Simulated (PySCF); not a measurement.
# CHO2 (SMILES O=[C]O) at UMP2/4-31G

What is the energy difference between two shapes of CHO2 at UMP2/4-31G? Input form: a Python script.

The results are computed with PySCF 2.14.0.

3 further runs of the same task are left out: 1 that didn't finish, 2 set aside as unsound or not needed.

**Experimental background.**

The radical is a bent, planar HO–C=O chain with its unpaired electron largely on carbon, and its cis and trans forms differ by rotation about the C–O single bond, which shows clearly in the O–D stretch. Frequency-comb infrared spectra of the room-temperature gas, made by the OD + CO reaction at about 100 Torr, put this fundamental at 2539.909 ± 0.003 cm⁻¹ in cis-DO¹²CO and 2684.159 ± 0.002 cm⁻¹ in trans-DO¹³CO [1]. For trans-DO¹²CO the same paper quotes 2684.1 cm⁻¹ from earlier work [1]. Harmonic O–D wavenumbers should lie roughly 90 cm⁻¹ above these fundamentals.

Fits to the comb spectra also give rotational constants. For cis-DO¹³CO, A is 106124 ± 5 MHz in the ground state and 105423 ± 5 MHz with the O–D stretch excited; cis-DO¹²CO in that excited state has 109313 ± 4 MHz [1]. For trans-DO¹³CO, the mean of B and C is 10310 ± 1 MHz in the ground state and 10293 ± 1 MHz in the excited one [1]. Even the ground-state constants include zero-point motion, which separates them from those of the equilibrium structure by far more than the fit errors.

In electron-irradiated CO–ethanol ice at 5 K, an infrared band at 1843 cm⁻¹ is assigned to the C=O stretch of trans-HOCO [2]. With deuterated ethanol, a band at 1780 cm⁻¹ is assigned to trans-DOCO [2]. That assignment is doubtful, since a drop of 63 cm⁻¹ is unusually large for a C=O stretch in which hydrogen barely moves.

Sources

[1] "Spectral analyses of trans- and cis-DOCO transients via comb spectroscopy" (2018, arXiv:1803.06954)
[2] "Interstellar formation of lactaldehyde, a key intermediate in the methylglyoxal pathway" (2024, doi:10.1038/s41467-024-54562-x)

The runs below aren't set against these values.

## Step 1: Starting point

CHO2 has 4 atoms, charge 0, and is taken as a doublet. As SMILES, `O=[C]O`. The shape is that of a PBE0-D4/def2-TZVP optimisation.

Bond lengths: O1–C2 1.179 Å, C2–O3 1.316 Å, O3–H4 0.976 Å. Angles: O1–C2–O3 130.9°, C2–O3–H4 109.3°.

## Step 2: Energy and gradient at UMP2/4-31G

File mol.xyz:

```xyz
4

O      0.047700     0.326400     1.340500
C      0.481200    -0.303400     0.443400
O      0.134900    -0.348200    -0.825300
H     -0.608300     0.264800    -0.978800
```

File job.py:

```python
# O=[C]O
from pyscf import gto, scf, mp

system = gto.M(
    atom='mol.xyz',
    verbose=4,
    spin=1,
    max_memory=1860,
    basis='4-31g',
)

myscf = scf.UHF(system)
myscf.kernel()
if not myscf.converged:
    myscf = myscf.newton().run(myscf.mo_coeff, myscf.mo_occ)

pt = mp.MP2(myscf, frozen=3).run()
energy = pt.e_tot
print('E = %.10f Eh' % energy)
grad = pt.nuc_grad_method().kernel()
myscf.analyze()
```

Started as:

```bash
$ OMP_NUM_THREADS=1 python job.py
```

What it wrote:

```text
PySCF version 2.14.0

[INPUT] num. atoms = 4
[INPUT] num. electrons = 23
[INPUT] charge = 0
[INPUT] spin (= nelec alpha-beta = 2S) = 1
[INPUT] symmetry False subgroup None
[INPUT] Mole.unit = angstrom
[INPUT] Symbol           X                Y                Z      unit          X                Y                Z       unit  Magmom
[INPUT]  1 O      0.047700000000   0.326400000000   1.340500000000 AA    0.090139936142   0.616806607058   2.533177869979 Bohr   0.0
[INPUT]  2 C      0.481200000000  -0.303400000000   0.443400000000 AA    0.909336211141  -0.573342906193   0.837904563632 Bohr   0.0
[INPUT]  3 O      0.134900000000  -0.348200000000  -0.825300000000 AA    0.254924054204  -0.658002636574  -1.559590970604 Bohr   0.0
[INPUT]  4 H     -0.608300000000   0.264800000000  -0.978800000000 AA   -1.149520401573   0.500399477785  -1.849663930724 Bohr   0.0

[... 88 lines left out ...]
converged SCF energy = -187.836014224958  <S^2> = 0.76826566  2S+1 = 2.018183
[... 18 lines left out ...]
Nuclear Repulsion Energy =              63.556052537637115
[... 1 line left out ...]
Two-electron Energy =                  131.724148138332396
[... 1 line left out ...]
DFT Exchange-Correlation Energy =      -21.961268632854683
[... 4 lines left out ...]
MO #2   energy= -20.5835271147104  | -20.5774493343     occ= 1 | 1
[... 2 lines left out ...]
MO #29  energy= 2.11673730815791   | 2.12526973922493   occ= 0 | 0
[... 51 lines left out ...]
Dipole moment(X, Y, Z, Debye): -0.94742,  0.35361, -1.74620
```

It took 1.3 s on 1 thread of Arm Neoverse V1, shared host; peak memory 0.13 GiB.

## Step 3: The distorted shape at the same level

File mol.xyz:

```xyz
4

O      0.056038     0.374520     1.327250
C      0.502098    -0.301463     0.417217
O      0.128020    -0.377399    -0.817181
H     -0.598206     0.264620    -0.954470
```

File input.py:

```python
from pyscf import gto, scf, mp

system = gto.M(
    atom='mol.xyz',
    basis='4-31g',
    verbose=4,
    spin=1,
    max_memory=1860,
)

calc0 = scf.UHF(system)
calc0.kernel()
if not calc0.converged:
    calc0 = calc0.newton().run(calc0.mo_coeff, calc0.mo_occ)

pt = mp.MP2(calc0, frozen=3).run()
etot = pt.e_tot
print(f'total energy: {etot:.8f} hartree')
grad = pt.nuc_grad_method().kernel()
dip = calc0.dip_moment()
pop, q = calc0.mulliken_pop()
```

Started as:

```bash
$ OMP_NUM_THREADS=1 python input.py
```

What it wrote:

```text
PySCF version 2.14.0

[INPUT] num. atoms = 4
[INPUT] num. electrons = 23
[INPUT] charge = 0
[INPUT] spin (= nelec alpha-beta = 2S) = 1
[INPUT] symmetry False subgroup None
[INPUT] Mole.unit = angstrom
[INPUT] Symbol           X                Y                Z      unit          X                Y                Z       unit  Magmom
[INPUT]  1 O      0.056038000000   0.374520000000   1.327250000000 AA    0.105896472568   0.707740228172   2.508138998829 Bohr   0.0
[INPUT]  2 C      0.502098000000  -0.301463000000   0.417217000000 AA    0.948827707692  -0.569682506690   0.788425864513 Bohr   0.0
[INPUT]  3 O      0.128020000000  -0.377399000000  -0.817181000000 AA    0.241922738467  -0.713180749685  -1.544248284198 Bohr   0.0
[INPUT]  4 H     -0.598206000000   0.264620000000  -0.954470000000 AA   -1.130445506072   0.500059327082  -1.803686894114 Bohr   0.0

[... 92 lines left out ...]
converged SCF energy = -187.832605520566  <S^2> = 0.77175002  2S+1 = 2.021633
[... 8 lines left out ...]
total energy: -188.16121064 hartree
[... 7 lines left out ...]
Dipole moment(X, Y, Z, Debye): -0.85372,  0.23457, -2.00392
[... 10 lines left out ...]
charge of  3H =      0.44493  (     0.31131      0.24376 )
```

Run time: 1.2 s. Hardware: 1 thread of Arm Neoverse V1, shared host; peak memory 0.13 GiB.

## Step 4: Results

Level: UMP2/4-31G, 3 core orbitals frozen.

```
                                                                   quantity          value
                                                  first shape: total energy  -188.16138 Eh
                          first shape: dipole moment (Hartree–Fock density)         2.02 D
    first shape: HOMO energy (Hartree–Fock orbitals) (highest over α and β)      -11.60 eV
     first shape: LUMO energy (Hartree–Fock orbitals) (lowest over α and β)        2.34 eV
                   first shape: correlation energy (3 core orbitals frozen)     -325.4 mEh
                             first shape: ⟨S²⟩ of the reference determinant          0.768
                                      first shape: largest force on an atom     4.076 eV/Å
                                              distorted shape: total energy  -188.16121 Eh
                      distorted shape: dipole moment (Hartree–Fock density)         2.19 D
distorted shape: HOMO energy (Hartree–Fock orbitals) (highest over α and β)      -11.82 eV
 distorted shape: LUMO energy (Hartree–Fock orbitals) (lowest over α and β)        2.16 eV
               distorted shape: correlation energy (3 core orbitals frozen)     -328.6 mEh
                         distorted shape: ⟨S²⟩ of the reference determinant          0.772
                                  distorted shape: largest force on an atom     3.342 eV/Å
                                     energy change with the atoms displaced       0.005 eV
```

With the atoms displaced the energy rises by 0.00 eV (0.4 kJ/mol). The first shape isn't relaxed at this level, so the change isn't measured from a minimum. The largest force (first shape) is 4.08 eV/Å: the shape isn't a stationary point for this species at this level.
